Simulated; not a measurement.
# BSiH (singlet): one geometry, many settings at distance Si1–B2 = 2.988 Å

What do other methods and options give for BSiH (singlet) at this geometry, and how long do they take?

Computed with an electronic-structure code, Gaussian basis. Level: the settings change from run to run.

26 further runs of the same task are left out: 2 for a known fault of the program, 17 that didn't finish, 7 set aside as unsound or not needed.

## 1. The system

The geometry derives from a PBE0/def2-TZVP stationary point (not a proven minimum). One bond is set to the value named and the two fragments are kept rigid.

3 atoms, charge 0, spin multiplicity 1.

Atoms are counted from 1 here; the program's logs count them from 0.

Bond lengths: B2–H3 1.186 Å.

## 2. BCCD(T) on UHF/6-31G

in.yaml reads:

```yaml
crystal:
  periodic: [false, false, false]
  atoms:
    - {symbol: Si, position_ang: [0.000000, 0.000000, 2.387322]}
    - {symbol: B, position_ang: [0.000000, 0.000000, -0.600678]}
    - {symbol: H, position_ang: [0.000000, 0.000000, -1.786644]}
basis:
  gaussian: {orbitals: 6-31G}
magnetization: {spin_polarized: true, initial_magnetization: 0}
correlation: {method: bccd_t, electrons: outside_noble_gas}
output: {forces: true}
```

Run with:

```
dft run in.yaml --threads 1 --pin off --events-out ev --progress --plain --max-ram 2393MiB
```

What it wrote (excerpt; [...] marks lines left out):

```text
Functional definition: HF
  name "HF"
  cite "Fock, Z. Phys. 61, 126 (1930) doi:10.1007/BF01340294"
  parent pbe
[...]
298 factors; integrals over basis functions are off by at most 2.6e-4 eV
[...]
mean field -8542.82546698 eV, -313.9430453765 hartree, gradient 2.6e-6 eV, S^2 1.645489; 40 other end points of the search recorded, 0 dependent functions left out
determinant -8542.82546698 eV, -313.9430453765 hartree, with singles and doubles -8545.02187892 eV, -314.0237620265 hartree
determinant -8542.79703586 eV, -313.9420005522 hartree, with singles and doubles -8545.48210873 eV, -314.0406751600 hartree
determinant -8542.76424654 eV, -313.9407955667 hartree, with singles and doubles -8544.90369634 eV, -314.0194188966 hartree
determinant -8542.76302982 eV, -313.9407508532 hartree, with singles and doubles -8545.50912162 eV, -314.0416678654 hartree
determinant -8542.47499461 eV, -313.9301657544 hartree, with singles and doubles -8544.11280962 eV, -313.9903543458 hartree
determinant -8542.14150612 eV, -313.9179102785 hartree, with singles and doubles -8545.23298588 eV, -314.0315200641 hartree
determinant -8541.89678800 eV, -313.9089170532 hartree, with singles and doubles -8544.18882618 eV, -313.9931479029 hartree
determinant -8541.81894828 eV, -313.9060564966 hartree, with singles and doubles -8544.87384323 eV, -314.0183218150 hartree
determinant -8541.78526680 eV, -313.9048187249 hartree, with singles and doubles -8544.92521880 eV, -314.0202098326 hartree
[...]
determinant -8539.33978878 eV, -313.8149490654 hartree, with singles and doubles -8542.22540861 eV, -313.9209936380 hartree
determinant -8542.82546698 eV, -313.9430453765 hartree, with singles and doubles -8545.15663854 eV, -314.0287143512 hartree
determinant -8542.79703586 eV, -313.9420005522 hartree, with singles and doubles -8545.54658890 eV, -314.0430447624 hartree
determinant -8542.76302982 eV, -313.9407508532 hartree, with singles and doubles -8545.55095244 eV, -314.0432051198 hartree
determinant -8542.14150612 eV, -313.9179102785 hartree, with singles and doubles -8545.31426995 eV, -314.0345071986 hartree
6 core orbitals not correlated: weight in the atoms' cores, before any rotation towards them, 1.000 or more for the frozen orbitals, at most 0.000 for the correlated occupied ones
reference -8542.76302982 eV, -313.9407508532 hartree; 4, 4 occupied and 14, 14 virtual orbitals, 298 factors
second order -1.59071963 eV of doubles, -0.00000000 eV of singles
cycle   1  -2.78690816 eV  change    1.0e-3 eV  update   5.7e-2
[...]
cycle  24  -2.67033099 eV  change   -3.1e-6 eV  update   8.2e-7
perturbative correction -0.20116336 eV, -0.0073926173 hartree
WARN: the results are in doubt because among natural orbitals full CI differs from the method by +0.430 eV
[...]
Total energy: -8545.63452417 eV, -314.0462763242 hartree
Atom 0 at     0.000000     0.000000     2.387322 Å, force    -0.000000     0.000000    -1.165563 eV/Å
Atom 1 at     0.000000     0.000000    -0.600678 Å, force    -0.000000     0.000000     2.310579 eV/Å
Atom 2 at     0.000000     0.000000    -1.786644 Å, force     0.000000     0.000000    -1.145016 eV/Å
Dipole moment:     0.000000     0.000000    -0.665679 e Å
In doubt: among natural orbitals full CI differs from the method by +0.430 eV
```

Wall time 5.5 s (1 thread of Arm Neoverse V2, shared host).

From the report: ⟨S²⟩ of the determinant 1.000 (pure singlet: 0.00); correlation -2.8715 eV; largest double amplitude 0.34. The determinant is far from a pure spin state, so its energy mixes those of several spin states (harmless only where they are near-degenerate, as at dissociation). The program marks this result as in doubt; its last lines say why.

## 3. CASSCF(4,5)/6-31G

Changes to in.yaml since step 2:

```diff
@@ -8,4 +8,4 @@
   gaussian: {orbitals: 6-31G}
-magnetization: {spin_polarized: true, initial_magnetization: 0}
-correlation: {method: bccd_t, electrons: outside_noble_gas}
+correlation: {active_space: {window: {electrons: 4, orbitals: 5}}}
+accuracy: high
 output: {forces: true}
```

Same command.

What it wrote (excerpt; [...] marks lines left out):

```text
Functional definition: HF
  name "HF"
  cite "Fock, Z. Phys. 61, 126 (1930) doi:10.1007/BF01340294"
  parent pbe
[...]
498 factors; integrals over basis functions are off by at most 3.7e-9 eV
[...]
mean field -8541.78527657 eV, -313.9048190841 hartree, gradient 2.8e-8 eV, S^2 0.000000; 7 other end points of the search recorded, 0 dependent functions left out
reference -8541.78527657 eV, -313.9048190841 hartree; 10, 10 occupied and 14, 14 virtual orbitals, 498 factors
state -8543.46068261 eV, -313.9663891203 hartree
[...]
Total energy: -8543.46068261 eV, -313.9663891203 hartree
Atom 0 at     0.000000     0.000000     2.387322 Å, force    -0.000000     0.000000    -1.998158 eV/Å
Atom 1 at     0.000000     0.000000    -0.600678 Å, force     0.000000    -0.000000     1.990788 eV/Å
Atom 2 at     0.000000     0.000000    -1.786644 Å, force    -0.000000     0.000000     0.007370 eV/Å
Dipole moment:     0.000000    -0.000000     0.057012 e Å
```

It took 2 s on 1 thread of Arm Neoverse V2, shared host.

From the report: 100 determinants; active occupations 1.77, 1.57, 0.43, 0.22, 0.01.

## 4. MRCISD+Q(relaxed)(2,6)/6-31G

Changes to in.yaml since step 3:

```diff
@@ -8,4 +8,3 @@
   gaussian: {orbitals: 6-31G}
-correlation: {active_space: {window: {electrons: 4, orbitals: 5}}}
-accuracy: high
-output: {forces: true}
+correlation: {method: fic_mrcisd_q_relaxed, electrons: outside_noble_gas, active_space: {window: {electrons: 2, orbitals: 6}}}
+scf: {lower_state_search: full}
```

Same command.

What it wrote (excerpt; [...] marks lines left out):

```text
Functional definition: HF
  name "HF"
  cite "Fock, Z. Phys. 61, 126 (1930) doi:10.1007/BF01340294"
  parent pbe
[...]
298 factors; integrals over basis functions are off by at most 2.6e-4 eV
[...]
mean field -8541.78526680 eV, -313.9048187249 hartree, gradient 1.1e-6 eV, S^2 0.000000; 7 other end points of the search recorded, 0 dependent functions left out; unrestricted orbitals would lower it
reference -8541.78526680 eV, -313.9048187249 hartree; 10, 10 occupied and 14, 14 virtual orbitals, 298 factors
state -8542.62730989 eV, -313.9357632376 hartree
contracted CI cycle   1: correlation 0.00000000 eV, 0.0000000000 hartree, residual 7.91e0 eV
contracted CI cycle   2: correlation -1.76850480 eV, -0.0649913528 hartree, residual 1.89e0 eV
contracted CI cycle   3: correlation -1.92516985 eV, -0.0707486871 hartree, residual 1.07e0 eV
contracted CI cycle   4: correlation -1.99209751 eV, -0.0732082334 hartree, residual 9.41e-1 eV
[...]
contracted CI cycle  13: correlation -2.40728232 eV, -0.0884659937 hartree, residual 2.39e-3 eV
contracted CI cycle  14: correlation -2.40728283 eV, -0.0884660123 hartree, residual 2.47e-3 eV
contracted CI cycle  15: correlation -2.40728327 eV, -0.0884660286 hartree, residual 1.89e-3 eV
contracted CI cycle  16: correlation -2.40728341 eV, -0.0884660338 hartree, residual 9.92e-4 eV
contracted CI cycle  17: correlation -2.40728345 eV, -0.0884660352 hartree, residual 4.70e-4 eV
state -8542.36306256 eV, -313.9260523273 hartree; corrected -8545.26193211 eV, -314.0325838184 hartree
state -8542.36306256 eV, -313.9260523273 hartree; corrected -8545.26193211 eV, -314.0325838184 hartree
the orbitals are reached from a further start. From the first start the search ends at -8542.62678989 eV, -313.9357441280 hartree
WARN: 2 active orbitals are nearly empty or full. The corrections depend on them more than the energy does, and are more stable in an active space without them
WARN: the results are in doubt because another end's mean lies 0.264 eV lower, and its corrected mean 0.002 eV higher
Total energy: -8545.26193211 eV, -314.0325838184 hartree
In doubt: another end's mean lies 0.264 eV lower, and its corrected mean 0.002 eV higher
```

Wall time 2.7 s (1 thread of Arm Neoverse V2, shared host).

From the report: 36 determinants; active occupations 0.99, 0.99, 0.01, 0.01, 0.00, 0.00. The program marks this result as in doubt; its last lines say why.

## 5. MRCISD+Q(4,3)/6-31G

in.yaml reads:

```yaml
crystal:
  periodic: [false, false, false]
  atoms:
    - {symbol: Si, position_ang: [0.000000, 0.000000, 2.387322]}
    - {symbol: B, position_ang: [0.000000, 0.000000, -0.600678]}
    - {symbol: H, position_ang: [0.000000, 0.000000, -1.786644]}
basis:
  gaussian: {orbitals: 6-31G}
correlation: {method: fic_mrcisd_q, electrons: all, active_space: {window: {electrons: 4, orbitals: 3}}}
```

Same command.

What it wrote (excerpt; [...] marks lines left out):

```text
Functional definition: HF
  name "HF"
  cite "Fock, Z. Phys. 61, 126 (1930) doi:10.1007/BF01340294"
  parent pbe
[...]
298 factors; integrals over basis functions are off by at most 2.6e-4 eV
[...]
mean field -8541.78526680 eV, -313.9048187249 hartree, gradient 1.1e-6 eV, S^2 0.000000; 7 other end points of the search recorded, 0 dependent functions left out; unrestricted orbitals would lower it
reference -8541.78526680 eV, -313.9048187249 hartree; 10, 10 occupied and 14, 14 virtual orbitals, 298 factors
state -8542.26688527 eV, -313.9225178773 hartree
contracted CI cycle   1: correlation 0.00000000 eV, 0.0000000000 hartree, residual 1.06e1 eV
contracted CI cycle   2: correlation -2.24408741 eV, -0.0824686911 hartree, residual 3.06e0 eV
contracted CI cycle   3: correlation -2.42904757 eV, -0.0892658519 hartree, residual 1.57e0 eV
contracted CI cycle   4: correlation -2.49503435 eV, -0.0916908211 hartree, residual 1.00e0 eV
[...]
contracted CI cycle   9: correlation -2.75895218 eV, -0.1013896224 hartree, residual 3.42e-2 eV
contracted CI cycle  10: correlation -2.75899533 eV, -0.1013912083 hartree, residual 2.11e-2 eV
contracted CI cycle  11: correlation -2.75901448 eV, -0.1013919119 hartree, residual 1.55e-2 eV
contracted CI cycle  12: correlation -2.75902413 eV, -0.1013922668 hartree, residual 1.07e-2 eV
contracted CI cycle  13: correlation -2.75902865 eV, -0.1013924329 hartree, residual 7.19e-3 eV
contracted CI cycle  14: correlation -2.75903056 eV, -0.1013925028 hartree, residual 4.30e-3 eV
contracted CI cycle  15: correlation -2.75903110 eV, -0.1013925228 hartree, residual 2.05e-3 eV
state -8542.11933245 eV, -313.9170954109 hartree; corrected -8545.37400623 eV, -314.0367024665 hartree
state -8542.18564244 eV, -313.9195322584 hartree; corrected -8545.51889851 eV, -314.0420271594 hartree
WARN: the results are in doubt because another end's mean lies 0.081 eV lower, and its corrected mean 0.125 eV higher
Total energy: -8545.51889851 eV, -314.0420271594 hartree
In doubt: another end's mean lies 0.081 eV lower, and its corrected mean 0.125 eV higher
```

It took 2.6 s on 1 thread of Arm Neoverse V2, shared host.

From the report: 9 determinants; active occupations 2.00, 1.98, 0.02. Mind the lines of doubt at the end of the log.

## 6. CCSD(T)/def2-SVP

in.yaml reads:

```yaml
crystal:
  periodic: [false, false, false]
  atoms:
    - {symbol: Si, position_ang: [0.000000, 0.000000, 2.387322]}
    - {symbol: B, position_ang: [0.000000, 0.000000, -0.600678]}
    - {symbol: H, position_ang: [0.000000, 0.000000, -1.786644]}
basis:
  gaussian: {orbitals: def2-SVP}
magnetization: {spin_polarized: true, initial_magnetization: 0}
hamiltonian: {xc: {name: PBE}}
correlation: {method: ccsd_t, electrons: all, diis_vectors: 4}
accuracy: high
scf: {lower_state_search: off}
```

Launched as before.

What it wrote (excerpt; [...] marks lines left out):

```text
Functional definition: PBE
  name "PBE"
  cite "Perdew, Burke & Ernzerhof, Phys. Rev. Lett. 77, 3865 (1996) doi:10.1103/PhysRevLett.77.3865"
  parent pbe
[...]
637 factors; integrals over basis functions are off by at most 3.8e-9 eV
[...]
mean field -8554.05493262 eV, -314.3557206270 hartree, gradient 1.4e-8 eV, S^2 0.000000; 0 other end points of the search recorded, 0 dependent functions left out
reference -8538.09374791 eV, -313.7691579080 hartree; 10, 10 occupied and 27, 27 virtual orbitals, 637 factors
second order -5.27151932 eV of doubles, -0.56951975 eV of singles
cycle   1  -5.43472682 eV  change   -1.1e-1 eV  update   1.5e-1
[...]
cycle  67  -6.04493364 eV  change  -5.2e-10 eV  update   1.9e-9
perturbative correction -0.48995652 eV, -0.0180055700 hartree
WARN: these amplitudes may be one of several solutions (largest doubles amplitude 0.25, level shift 1.42 eV)
Total energy: -8544.62863807 eV, -314.0093106919 hartree
Checks for a lower state left out: stability, starts, cluster_reference, orbital_swaps, neighbouring_geometries, increment
```

Run time: 6.5 s. Hardware: 1 thread of Arm Neoverse V2, shared host.

From the report: ⟨S²⟩ of the determinant 0.000 (pure singlet: 0.00); correlation -6.5349 eV; T1 0.013; largest double amplitude 0.25. The orbitals are Kohn-Sham ones, so correlation energy and T1 don't compare with those on Hartree-Fock orbitals. The report flags that the cluster equations may have other roots.

## 7. BCCD(T) on UHF/def2-mTZVP

in.yaml reads:

```yaml
crystal:
  periodic: [false, false, false]
  atoms:
    - {symbol: Si, position_ang: [0.000000, 0.000000, 2.387322]}
    - {symbol: B, position_ang: [0.000000, 0.000000, -0.600678]}
    - {symbol: H, position_ang: [0.000000, 0.000000, -1.786644]}
basis:
  gaussian: {orbitals: def2-mTZVP}
magnetization: {spin_polarized: true, initial_magnetization: 0}
correlation: {method: bccd_t, electrons: outside_noble_gas, diis_vectors: 4}
```

Same command.

What it wrote (excerpt; [...] marks lines left out):

```text
Functional definition: HF
  name "HF"
  cite "Fock, Z. Phys. 61, 126 (1930) doi:10.1007/BF01340294"
  parent pbe
[...]
391 factors; integrals over basis functions are off by at most 1.1e-3 eV
[...]
mean field -8543.86468130 eV, -313.9812357984 hartree, gradient 3.4e-10 eV, S^2 1.235231; 43 other end points of the search recorded, 0 dependent functions left out
determinant -8543.86468130 eV, -313.9812357984 hartree, with singles and doubles -8547.58559852 eV, -314.1179769841 hartree
determinant -8543.86461429 eV, -313.9812333356 hartree, with singles and doubles -8547.58481814 eV, -314.1179483054 hartree
determinant -8543.75392267 eV, -313.9771654938 hartree, with singles and doubles -8547.15186407 eV, -314.1020375369 hartree
determinant -8543.68719475 eV, -313.9747132880 hartree, with singles and doubles -8547.03978099 eV, -314.0979185598 hartree
[...]
determinant -8543.68719475 eV, -313.9747132880 hartree, with singles and doubles -8547.08951695 eV, -314.0997463227 hartree
determinant -8543.22711564 eV, -313.9578056923 hartree, with singles and doubles -8547.42892655 eV, -314.1122193954 hartree
6 core orbitals not correlated: weight in the atoms' cores, before any rotation towards them, 1.000 or more for the frozen orbitals, at most 0.000 for the correlated occupied ones
reference -8543.86468130 eV, -313.9812357984 hartree; 4, 4 occupied and 34, 34 virtual orbitals, 391 factors
second order -2.44451021 eV of doubles, -0.00000000 eV of singles
cycle   1  -3.76845353 eV  change   -3.1e-2 eV  update   5.7e-2
[...]
cycle  22  -3.67628943 eV  change    4.7e-6 eV  update   8.3e-6
perturbative correction -0.25996122 eV, -0.0095533985 hartree
WARN: the results are in doubt because among natural orbitals full CI differs from the method by +0.488 eV
Total energy: -8547.80093195 eV, -314.1258903416 hartree
In doubt: among natural orbitals full CI differs from the method by +0.488 eV
```

It took 19 s on 1 thread of Arm Neoverse V2, shared host.

From the report: ⟨S²⟩ of the determinant 1.235 (pure singlet: 0.00); correlation -3.9363 eV; largest double amplitude 0.13. The determinant is far from a pure spin state, so its energy mixes those of several spin states (harmless only where they are near-degenerate, as at dissociation). Mind the lines of doubt at the end of the log.

## 8. The runs in one table

Where basis and cores are those of an earlier FCI/6-31G run (-8545.3408 eV), and the state is the same kind, the miss against it is given. † marks a result that the program doubts.

```
                               level         correlated  functions  energy (eV)  from FCI (meV)   time
              BCCD(T) on UHF/6-31G †  outside noble gas         24   -8545.6345          -293.8  5.5 s
                   CASSCF(4,5)/6-31G                            24   -8543.4607          1880.1    2 s
      MRCISD+Q(relaxed)(2,6)/6-31G †  outside noble gas         24   -8545.2619            78.8  2.7 s
               MRCISD+Q(4,3)/6-31G †                all         24   -8545.5189                  2.6 s
CCSD(T)/def2-SVP (on PBE orbitals) †                all         37   -8544.6286                  6.5 s
         BCCD(T) on UHF/def2-mTZVP †  outside noble gas         44   -8547.8009                   19 s
```

## 9. Summary of results

```
quantity                              value
    runs                                  6
quickest             CASSCF(4,5)/6-31G, 2 s
 slowest  BCCD(T) on UHF/def2-mTZVP †, 19 s
```

In words: Total energies in different bases, with other cores or another treatment of relativity can't be set against each other. BCCD(T) on UHF/def2-mTZVP † took 9 times as long as CASSCF(4,5)/6-31G; the jobs differ in more than the method. Among the correlated runs with a miss given, it spans -294 to +79 meV. Hartree-Fock, CASSCF and CASCI lack dynamic correlation by design.
